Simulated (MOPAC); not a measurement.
**C4H10 (isobutane): PM6-ORG**

Aim: the adiabatic ionisation energy of C4H10 (isobutane) at PM6-ORG, from 2 runs. 

The calculation is run with MOPAC 23.2.5.

6 further runs of the same task are left out: 6 set aside as unsound or not needed.

**The experiment to reproduce.**

NIST CCCBDB quotes, for the gas: dipole moment 0.13 D.

Active Thermochemical Tables quotes, for the gas at 298.15 K: heat of formation -32.4 kcal/mol.

The runs below are set against these values where they give the same quantity.

### Step 1. The molecule

The species is C4H10 (14 atoms), meant as a singlet with charge 0. SMILES: `CC(C)C`. All atoms were displaced at random from a relaxed shape. The run starts from this shape.

Bond lengths: C1–C2 1.517 Å, C2–C3 1.526 Å, C2–C4 1.527 Å, C1–H5 1.079 Å, C1–H6 1.088 Å, C1–H7 1.098 Å, C2–H8 1.085 Å, C3–H9 1.090 Å, C3–H10 1.078 Å, C3–H11 1.104 Å, C4–H12 1.092 Å, C4–H13 1.099 Å, C4–H14 1.074 Å. Some angles: C1–C2–C3 110.9°, C1–C2–C4 109.9°, C3–C2–C4 110.4°, C1–C2–H8 108.8°, C3–C2–H8 107.6°, C4–C2–H8 109.2°, C2–C1–H5 111.6°, C2–C1–H6 111.3°, C2–C1–H7 111.3°, C2–C3–H9 111.8°.

### Step 2. A geometry optimisation at PM6-ORG

Contents of job.mop:

```
pm6-org ef gnorm=0.05 cycles=300 gradients disp bonds threads=1 aux(precision=6)
job C4H10

C     -0.537690     1.073727    -0.806191
C     -0.350115    -0.006785     0.241235
C      0.860894     0.290451     1.120271
C     -0.195121    -1.366268    -0.437104
H     -1.404067     0.883983    -1.421027
H     -0.658070     2.052352    -0.347339
H      0.334451     1.142578    -1.469569
H     -1.224925    -0.026540     0.883509
H      1.779167     0.352783     0.536933
H      0.994396    -0.459614     1.883538
H      0.747004     1.266471     1.624461
H     -0.053956    -2.157048     0.302039
H      0.699399    -1.388030    -1.074929
H     -1.045526    -1.604738    -1.048213
```

Command:

```console
$ mopac job.mop
```

job.out:

```text
MOPAC v23.2.5
PM6-ORG CALCULATION RESULTS
[...]
 *  GNORM      - EXIT WHEN GRADIENT NORM DROPS BELOW 0.050
[...]
           Empirical Formula: C4 H10  =    14 atoms
      MOLECULAR POINT GROUP   :   C1
[...]
 CYCLE:     1 TIME:   0.008 TIME LEFT:  2.00D  GRAD.:    41.363 HEAT: -28.95695
[...]
 CYCLE:    37 TIME:   0.000 TIME LEFT:  2.00D  GRAD.:     0.039 HEAT: -30.07980
[...]
     SCF FIELD WAS ACHIEVED
[...]
                              SUM =        -30.07980 KCAL/MOL = FINAL HEAT OF FORMATION
          TOTAL ENERGY            =       -628.48229 EV
          ELECTRONIC ENERGY       =      -2556.27298 EV
          CORE-CORE REPULSION     =       1927.79069 EV
          COSMO AREA              =        114.73 SQUARE ANGSTROMS
          COSMO VOLUME            =        102.46 CUBIC ANGSTROMS
          GRADIENT NORM           =          0.03877          =       0.01036 PER ATOM
          IONIZATION POTENTIAL    =         11.903698 EV
          HOMO LUMO ENERGIES (EV) =        -11.904  4.547
          NO. OF FILLED LEVELS    =         13
          MOLECULAR WEIGHT        =         58.1230         POINT GROUP:  C3v
[...]
                             CARTESIAN COORDINATES
   1    C       -0.536659261     1.090419603    -0.814440603
   2    C       -0.347092014    -0.009347501     0.240546155
   3    C        0.868752923     0.300024901     1.126258792
   4    C       -0.185198071    -1.379051474    -0.434747407
   5    H       -1.418368151     0.899424744    -1.435278944
   6    H       -0.679211068     2.070687719    -0.347324449
   7    H        0.325506815     1.170337175    -1.486462512
   8    H       -1.251065876    -0.039221440     0.882832314
   9    H        1.798873046     0.345524046     0.548220939
  10    H        1.002119022    -0.462708619     1.900790072
  11    H        0.754613209     1.261306276     1.638504391
  12    H       -0.074728859    -2.178381619     0.305706735
  13    H        0.693577361    -1.415147835    -1.088809972
[...]
              NET ATOMIC CHARGES AND DIPOLE CONTRIBUTIONS
  ATOM NO.   TYPE          CHARGE      No. of ELECS.   s-Pop       p-Pop
    1          C          -0.173236        4.1732     0.98576     3.18747
    2          C           0.020429        3.9796     1.00971     2.96986
    3          C          -0.173222        4.1732     0.98578     3.18745
    4          C          -0.173242        4.1732     0.98576     3.18748
    5          H           0.050009        0.9500     0.94999
    6          H           0.050043        0.9500     0.94996
    7          H           0.052376        0.9476     0.94762
    8          H           0.041975        0.9580     0.95802
    9          H           0.052373        0.9476     0.94763
   10          H           0.050034        0.9500     0.94997
   11          H           0.050029        0.9500     0.94997
   12          H           0.050036        0.9500     0.94996
[...]
 DIPOLE           X         Y         Z       TOTAL
 POINT-CHG.    -0.054    -0.002     0.038     0.066
 HYBRID         0.078     0.002    -0.056     0.095
 SUM            0.024     0.001    -0.017     0.030
[...]
 * JOB ENDED NORMALLY *
[...]
```

Run time: 0.2 s. Hardware: 1 thread of Arm Neoverse N1, shared host.

Step by step:

```csv
step,energy from the first frame kept (eV),largest force (eV/Å)
0,0.0000,0.7600
2,-0.0398,0.2893
4,-0.0437,0.3726
6,-0.0451,0.2860
8,-0.0478,0.0859
10,-0.0481,0.0928
12,-0.0485,0.0400
14,-0.0485,0.0303
16,-0.0486,0.0227
18,-0.0486,0.0056
20,-0.0487,0.0025
22,-0.0487,0.0027
24,-0.0487,0.0022
26,-0.0487,0.0036
28,-0.0487,0.0038
30,-0.0487,0.0025
32,-0.0487,0.0015
34,-0.0487,0.0013
36,-0.0487,0.0009
```

After the run. Bond lengths: C1–C2 1.536 Å, C2–C3 1.536 Å, C2–C4 1.536 Å, C1–H5 1.095 Å, C1–H6 1.095 Å, C1–H7 1.096 Å, C2–H8 1.109 Å, C3–H9 1.096 Å, C3–H10 1.095 Å, C3–H11 1.095 Å, C4–H12 1.095 Å, C4–H13 1.096 Å, C4–H14 1.095 Å. Some angles: C1–C2–C3 110.5°, C1–C2–C4 110.5°, C3–C2–C4 110.5°, C1–C2–H8 108.4°, C3–C2–H8 108.5°, C4–C2–H8 108.5°, C2–C1–H5 111.3°, C2–C1–H6 111.3°, C2–C1–H7 112.1°, C2–C3–H9 112.1°.

### Step 3. The doublet cation: a geometry optimisation at PM6-ORG

Contents of c4h10.mop:

```
pm6-org cycles=300 disp charge=1 gnorm=0.05 uhf doublet aux(precision=9) threads=1
C4H10 charge 1

C     -0.536659 +1     1.090420 +1    -0.814441 +1
C     -0.347092 +1    -0.009348 +1     0.240546 +1
C      0.868753 +1     0.300025 +1     1.126259 +1
C     -0.185198 +1    -1.379051 +1    -0.434747 +1
H     -1.418368 +1     0.899425 +1    -1.435279 +1
H     -0.679211 +1     2.070688 +1    -0.347324 +1
H      0.325507 +1     1.170337 +1    -1.486463 +1
H     -1.251066 +1    -0.039221 +1     0.882832 +1
H      1.798873 +1     0.345524 +1     0.548221 +1
H      1.002119 +1    -0.462709 +1     1.900790 +1
H      0.754613 +1     1.261306 +1     1.638504 +1
H     -0.074729 +1    -2.178382 +1     0.305707 +1
H      0.693577 +1    -1.415148 +1    -1.088810 +1
H     -1.058821 +1    -1.627322 +1    -1.046725 +1
```

Command:

```console
$ mopac c4h10.mop
```

c4h10.out, cut to the lines that bear on the results:

```text
MOPAC v23.2.5
PM6-ORG CALCULATION RESULTS
[...]
 *  GNORM      - EXIT WHEN GRADIENT NORM DROPS BELOW 0.050
[...]
           Empirical Formula: C4 H10  =    14 atoms
      MOLECULAR POINT GROUP   :   C3v
[...]
 CYCLE:     1 TIME:   0.016 TIME LEFT:  2.00D  GRAD.:   203.296 HEAT:  236.4445
[...]
 CYCLE:    66 TIME:   0.008 TIME LEFT:  2.00D  GRAD.:     0.068 HEAT:  214.1026
[...]
     SCF FIELD WAS ACHIEVED
[...]
                              SUM =        214.10264 KCAL/MOL = FINAL HEAT OF FORMATION
          TOTAL ENERGY            =       -617.85860 EV
          ELECTRONIC ENERGY       =      -2532.11589 EV
          CORE-CORE REPULSION     =       1914.25729 EV
          COSMO AREA              =        115.52 SQUARE ANGSTROMS
          COSMO VOLUME            =        102.75 CUBIC ANGSTROMS
          GRADIENT NORM           =          0.06829          =       0.01825 PER ATOM
          IONIZATION POTENTIAL    =         17.340463 EV
          ALPHA SOMO LUMO (EV)    =        -17.340 -4.090
          BETA  SOMO LUMO (EV)    =        -18.911 -8.833
          NO. OF ALPHA ELECTRONS  =         13
          NO. OF BETA  ELECTRONS  =         12
          MOLECULAR WEIGHT        =         58.1230         POINT GROUP:  Cs
[...]
                             CARTESIAN COORDINATES
[...]
              NET ATOMIC CHARGES AND DIPOLE CONTRIBUTIONS
  ATOM NO.   TYPE          CHARGE      No. of ELECS.   s-Pop       p-Pop
    1          C          -0.148502        4.1485     1.01575     3.13275
    2          C           0.175777        3.8242     1.07158     2.75264
    3          C          -0.222154        4.2222     0.98812     3.23403
    4          C          -0.222417        4.2224     0.98807     3.23435
    5          H           0.129066        0.8709     0.87093
    6          H           0.128881        0.8711     0.87112
    7          H           0.170310        0.8297     0.82969
    8          H           0.245653        0.7543     0.75435
    9          H           0.132809        0.8672     0.86719
   10          H           0.130215        0.8698     0.86979
   11          H           0.108703        0.8913     0.89130
   12          H           0.130131        0.8699     0.86987
[...]
                    (S**2)  =    0.755916
[...]
 * JOB ENDED NORMALLY *
[...]
```

Run time: 0.38 s. Hardware: 1 thread of Arm Neoverse N1, shared host.

Steps, from the record of the run:

```csv
step,energy from the first frame kept (eV),largest force (eV/Å)
0,0.0000,7.2840
3,-0.7464,0.7618
6,-0.7975,1.0635
9,-0.8452,0.5225
12,-0.8761,0.2648
15,-0.8870,0.1275
18,-0.9028,0.2460
21,-0.9453,0.2811
24,-0.9565,0.1187
27,-0.9616,0.0541
30,-0.9625,0.0258
33,-0.9631,0.0444
36,-0.9636,0.0214
39,-0.9643,0.0175
42,-0.9662,0.0739
45,-0.9672,0.0410
48,-0.9682,0.0358
51,-0.9686,0.0086
54,-0.9688,0.0083
57,-0.9685,0.0390
60,-0.9688,0.0038
63,-0.9688,0.0073
65,-0.9688,0.0015
```

After the run. Bond lengths: C1–C2 1.564 Å, C2–C3 1.489 Å, C2–C4 1.489 Å, C1–H5 1.109 Å, C1–H6 1.109 Å, C1–H7 1.125 Å, C2–H8 1.235 Å, C3–H9 1.107 Å, C3–H10 1.106 Å, C3–H11 1.102 Å, C4–H12 1.106 Å, C4–H13 1.107 Å, C4–H14 1.102 Å. Some angles: C1–C2–C3 117.6°, C1–C2–C4 117.7°, C3–C2–C4 117.6°, C1–C2–H8 75.8°, C3–C2–H8 109.7°, C4–C2–H8 109.7°, C2–C1–H5 117.4°, C2–C1–H6 117.1°, C2–C1–H7 96.8°, C2–C3–H9 111.6°.

### Step 4. Summary of results

At PM6-ORG:

| quantity | value |
| --- | --- |
| run 1, PM6-ORG: total energy at the end | -23.09630 Eh |
| run 1, PM6-ORG: dipole moment | 0.03 D |
| run 1, PM6-ORG: HOMO energy | -11.90 eV |
| run 1, PM6-ORG: LUMO energy | 4.55 eV |
| run 1, PM6-ORG: HOMO–LUMO gap | 16.45 eV |
| run 1, PM6-ORG: dispersion energy | -94.58 kJ/mol |
| run 1, PM6-ORG: heat of formation | -30.1 kcal/mol |
| doublet cation: total energy at the end | -22.70588 Eh |
| doublet cation: HOMO energy (over α and β) | -17.34 eV |
| doublet cation: LUMO energy (over α and β) | -8.83 eV |
| doublet cation: dispersion energy | -96.40 kJ/mol |
| doublet cation: heat of formation | 214.1 kcal/mol |
| doublet cation: ⟨S²⟩ | 0.756 |
| adiabatic ionisation energy (to the doublet cation, no zero-point term) | 10.589 eV |

**Reading.** The adiabatic ionisation energy (to the doublet cation, no zero-point term) is 10.59 eV (1022 kJ/mol). The optimisation (run 1, PM6-ORG) took 36 steps and changed the energy by -0.049 eV. Experiment gives 0.13 D for the dipole moment (NIST CCCBDB), so the computed value is 0.10 D (77 %) too low. The measured heat of formation at 298 K is -32.4 kcal/mol (Active Thermochemical Tables); the method is off by +2.3 kcal/mol. The optimisation (doublet cation) took 65 steps and changed the energy by -0.969 eV.
